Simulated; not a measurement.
# AlC₂+ (quintet): one geometry, many settings

What do other methods and options give for AlC₂+ (quintet) at this geometry, and how long do they take?

Program: an electronic-structure code, Gaussian basis. Level of theory: the settings change from run to run. These are calculated values, not measurements.

28 further runs of the same task are left out: 2 for a known fault of the program, 14 that didn't finish, 12 set aside as unsound or not needed. Runs told in other sessions of the task aren't counted.

## 1. The geometry

The geometry is a PBE0/def2-TZVP stationary point (not a proven minimum) of the parent state, kept for this charge and spin.

3 atoms, charge 1, spin multiplicity 5.

Atoms are counted from 1 here; the program's logs count them from 0.

Bond lengths: C1–Al2 1.931 Å, Al2–C3 1.931 Å. Angles: C1–Al2–C3 180.0°.

## 2. HF (UHF)/cc-pVDZ

The input, in.yaml:

```yaml
crystal:
  periodic: [false, false, false]
  atoms:
    - {symbol: C, position_ang: [0.000000, 0.000000, 1.931400]}
    - {symbol: Al, position_ang: [0.000000, 0.000000, 0.000000]}
    - {symbol: C, position_ang: [0.000000, 0.000000, -1.931400]}
basis:
  gaussian: {orbitals: cc-pVDZ, fitting: {mean_field: def2-universal-jkfit}}
total_charge: 1
magnetization: {spin_polarized: true, initial_magnetization: 4}
hamiltonian: {xc: hf}
output: {forces: true, orbitals: {seedname: orbitals}}
```

Started as:

```console
$ dft run in.yaml --threads 1 --pin off --events-out ev --progress --plain --max-ram 2393MiB
```

The program printed:

```text
Functional definition: HF
  name "HF"
  cite "Fock, Z. Phys. 61, 126 (1930) doi:10.1007/BF01340294"
  parent pbe
  exchange = exact_x
  correlation = 0
278 factors; integrals over basis functions are off by at most 5.0e-2 eV
mean field evaluation 1: about -8624.5286 eV, gradient 9.6e0 eV
mean field evaluation 2: about -8625.6419 eV, gradient 4.2e0 eV
mean field evaluation 4: about -8626.1056 eV, gradient 9.9e-1 eV
mean field evaluation 8: about -8626.1366 eV, gradient 4.3e-2 eV
mean field evaluation 16: about -8626.1367 eV, gradient 1.3e-5 eV
mean field evaluation 32: about -8625.8444 eV, gradient 3.5e0 eV
mean field evaluation 64: about -8626.1366 eV, gradient 6.0e-2 eV
mean field evaluation 96: about -8627.6881 eV, gradient 3.4e-1 eV
mean field evaluation 128: about -8625.4353 eV, gradient 4.8e0 eV
mean field evaluation 160: about -8624.2988 eV, gradient 5.1e0 eV
mean field evaluation 192: about -8627.6997 eV, gradient 6.3e-1 eV
mean field evaluation 224: about -8625.5297 eV, gradient 6.5e0 eV
mean field -8628.30590266 eV, -317.0843934471 hartree, gradient 2.4e-5 eV, S^2 6.777442; 8 other end points of the search recorded, 0 dependent functions left out
the calculation of the forces begins
reference -8628.30590266 eV, -317.0843934471 hartree; 14, 10 occupied and 32, 36 virtual orbitals, 278 factors
WARN: the results are in doubt because the forces break the atoms' symmetry
Total energy: -8628.30590266 eV, -317.0843934471 hartree
Atom 0 at     0.000000     0.000000     1.931400 Å, force     0.031044    -0.000000     0.576656 eV/Å
Atom 1 at     0.000000     0.000000     0.000000 Å, force    -0.062086     0.000000    -1.921250 eV/Å
Atom 2 at     0.000000     0.000000    -1.931400 Å, force     0.031042     0.000000     1.344594 eV/Å
Dipole moment:     0.006299    -0.000000     0.004825 e Å
In doubt: the forces break the atoms' symmetry
```

It took 1.5 s on 1 thread of Arm Neoverse V2, shared host.

From the report: ⟨S²⟩ of the determinant 6.777 (pure quintet: 6.00). The determinant of HF (⟨S²⟩ 6.78) is far from a pure spin state, so its energy mixes those of several spin states; that is harmless only where they are near-degenerate. The program marks this result as in doubt; its last lines say why.

## 3. NEVPT2(6,8)/cc-pVDZ

The input, in.yaml:

```yaml
crystal:
  periodic: [false, false, false]
  atoms:
    - {symbol: C, position_ang: [0.000000, 0.000000, 1.931400]}
    - {symbol: Al, position_ang: [0.000000, 0.000000, 0.000000]}
    - {symbol: C, position_ang: [0.000000, 0.000000, -1.931400]}
basis:
  gaussian: {orbitals: cc-pVDZ}
total_charge: 1
magnetization: {spin_polarized: false, initial_magnetization: 4}
correlation: {method: sc_nevpt2, electrons: outside_noble_gas, active_space: {window: {electrons: 6, orbitals: 8}}}
accuracy: high
output: {forces: true}
```

The command is unchanged.

The program printed, shortened:

```text
Functional definition: HF
  name "HF"
  cite "Fock, Z. Phys. 61, 126 (1930) doi:10.1007/BF01340294"
  parent pbe
[...]
920 factors; integrals over basis functions are off by at most 3.0e-9 eV
[...]
mean field -8627.62894145 eV, -317.0595155813 hartree, gradient 1.3e-8 eV, S^2 6.000000; 14 other end points of the search recorded, 0 dependent functions left out
reference -8625.37753846 eV, -316.9767780477 hartree; 14, 10 occupied and 32, 36 virtual orbitals, 920 factors
state -8629.32214287 eV, -317.1217395858 hartree
state -8629.32214287 eV, -317.1217395858 hartree; corrected -8633.01676591 eV, -317.2575144783 hartree
state -8628.81347604 eV, -317.1030464247 hartree
state -8628.81347604 eV, -317.1030464247 hartree; corrected -8632.23631324 eV, -317.2288333716 hartree
state -8629.32214287 eV, -317.1217395858 hartree; corrected -8633.01676591 eV, -317.2575144783 hartree
[...]
WARN: the results are in doubt because the forces break the atoms' symmetry
Total energy: -8633.01676591 eV, -317.2575144783 hartree
Atom 0 at     0.000000     0.000000     1.931400 Å, force    -0.000000     0.001953    -1.066679 eV/Å
Atom 1 at     0.000000     0.000000     0.000000 Å, force     0.000000    -0.003907    -0.311967 eV/Å
Atom 2 at     0.000000     0.000000    -1.931400 Å, force    -0.000000     0.001953     1.378645 eV/Å
Dipole moment:    -0.000000    -0.003989    -0.039874 e Å
In doubt: the forces break the atoms' symmetry
```

It took 14 s on 1 thread of Arm Neoverse V2, shared host.

From the report: 230 determinants; active occupations 1.11, 1.05, 1.05, 0.95, 0.95, 0.89, 0.01, 0.01. Mind the lines of doubt at the end of the log.

## 4. NEVPT2(4,10)/6-31G

The input, in.yaml:

```yaml
crystal:
  periodic: [false, false, false]
  atoms:
    - {symbol: C, position_ang: [0.000000, 0.000000, 1.931400]}
    - {symbol: Al, position_ang: [0.000000, 0.000000, 0.000000]}
    - {symbol: C, position_ang: [0.000000, 0.000000, -1.931400]}
basis:
  gaussian: {orbitals: 6-31G, fitting: {mean_field: def2-universal-jkfit}}
total_charge: 1
magnetization: {spin_polarized: false, initial_magnetization: 4}
correlation: {method: sc_nevpt2, electrons: valence, active_space: {window: {electrons: 4, orbitals: 10}}}
accuracy: high
output: {forces: true}
```

The command is unchanged.

The program printed, shortened:

```text
Functional definition: HF
  name "HF"
  cite "Fock, Z. Phys. 61, 126 (1930) doi:10.1007/BF01340294"
  parent pbe
[...]
278 factors; integrals over basis functions are off by at most 1.3e-3 eV
[...]
mean field -8626.11881500 eV, -317.0040194581 hartree, gradient 2.6e-8 eV, S^2 6.000000; 16 other end points of the search recorded, 0 dependent functions left out
reference -8623.97966784 eV, -316.9254072498 hartree; 14, 10 occupied and 17, 21 virtual orbitals, 278 factors
state -8626.49398837 eV, -317.0178068250 hartree
state -8626.49398837 eV, -317.0178068250 hartree; corrected -8628.63376393 eV, -317.0964421264 hartree
[...]
WARN: the results are in doubt because the forces break the atoms' symmetry
Total energy: -8628.63376393 eV, -317.0964421264 hartree
Atom 0 at     0.000000     0.000000     1.931400 Å, force    -0.000000     0.000000    -0.193495 eV/Å
Atom 1 at     0.000000     0.000000     0.000000 Å, force     0.000000    -0.000000     3.467287 eV/Å
Atom 2 at     0.000000     0.000000    -1.931400 Å, force    -0.000000     0.000000    -3.273793 eV/Å
Dipole moment:     0.000000     0.000000     0.022705 e Å
In doubt: the forces break the atoms' symmetry
```

Wall time 6.5 s (1 thread of Arm Neoverse V2, shared host).

From the report: 112 determinants; active occupations 1.00, 0.99, 0.99, 0.99, 0.01, 0.01, 0.01, 0.00, 0.00, 0.00. The program marks this result as in doubt; its last lines say why.

## 5. MP2 on UHF/6-31G*

The input, in.yaml:

```yaml
crystal:
  periodic: [false, false, false]
  atoms:
    - {symbol: C, position_ang: [0.000000, 0.000000, 1.931400]}
    - {symbol: Al, position_ang: [0.000000, 0.000000, 0.000000]}
    - {symbol: C, position_ang: [0.000000, 0.000000, -1.931400]}
basis:
  gaussian: {orbitals: "6-31G*", point_charges: [{charge: -0.50, position_ang: [4.351, -0.889, 0.595]}]}
total_charge: 1
magnetization: {spin_polarized: true, initial_magnetization: 4}
correlation: {method: mp2, electrons: valence}
output: {forces: true}
```

Same command.

The program printed, shortened:

```text
Functional definition: HF
  name "HF"
  cite "Fock, Z. Phys. 61, 126 (1930) doi:10.1007/BF01340294"
  parent pbe
[...]
449 factors; integrals over basis functions are off by at most 1.0e-3 eV
[...]
mean field -8629.42231198 eV, -317.1254207327 hartree, gradient 1.3e-6 eV, S^2 6.767874; 14 other end points of the search recorded, 0 dependent functions left out
7 core orbitals not correlated: weight in the atoms' cores, before any rotation towards them, 1.000 or more for the frozen orbitals, at most 0.000 for the correlated occupied ones
reference -8629.42231198 eV, -317.1254207327 hartree; 7, 3 occupied and 35, 39 virtual orbitals, 449 factors
second order -3.91414603 eV of doubles, -0.00000000 eV of singles
[...]
Total energy: -8633.33645800 eV, -317.2692629460 hartree
Atom 0 at     0.000000     0.000000     1.931400 Å, force    -0.016515     0.003374     0.805981 eV/Å
Atom 1 at     0.000000     0.000000     0.000000 Å, force     0.439439    -0.089786    -2.046054 eV/Å
Atom 2 at     0.000000     0.000000    -1.931400 Å, force    -0.038697     0.007907     1.282770 eV/Å
Dipole moment:     0.079504    -0.016244     0.057835 e Å
```

Wall time 2.8 s (1 thread of Arm Neoverse V2, shared host).

From the report: ⟨S²⟩ of the determinant 6.768 (pure quintet: 6.00). The determinant of MP2 (⟨S²⟩ 6.77) is far from a pure spin state, so its energy mixes those of several spin states; that is harmless only where they are near-degenerate.

## 6. All runs side by side

 † marks a result that the program doubts.

```
                                    level         correlated  functions  energy (eV)   time
                       HF (UHF)/cc-pVDZ †                            46   -8628.3059  1.5 s
                    NEVPT2(6,8)/cc-pVDZ †  outside noble gas         46   -8633.0168   14 s
                     NEVPT2(4,10)/6-31G †            valence         31   -8628.6338  6.5 s
MP2 on UHF/6-31G* (beside a point charge)            valence         49   -8633.3365  2.8 s
```

## 7. Summary of results

| quantity | value |
| --- | --- |
| runs | 4 |
| quickest | HF (UHF)/cc-pVDZ †, 1.5 s |
| slowest | NEVPT2(6,8)/cc-pVDZ †, 14 s |

**Reading.** Total energies in different bases, with other cores or another treatment of relativity can't be set against each other. NEVPT2(6,8)/cc-pVDZ † took 9 times as long as HF (UHF)/cc-pVDZ †; the jobs differ in more than the method.
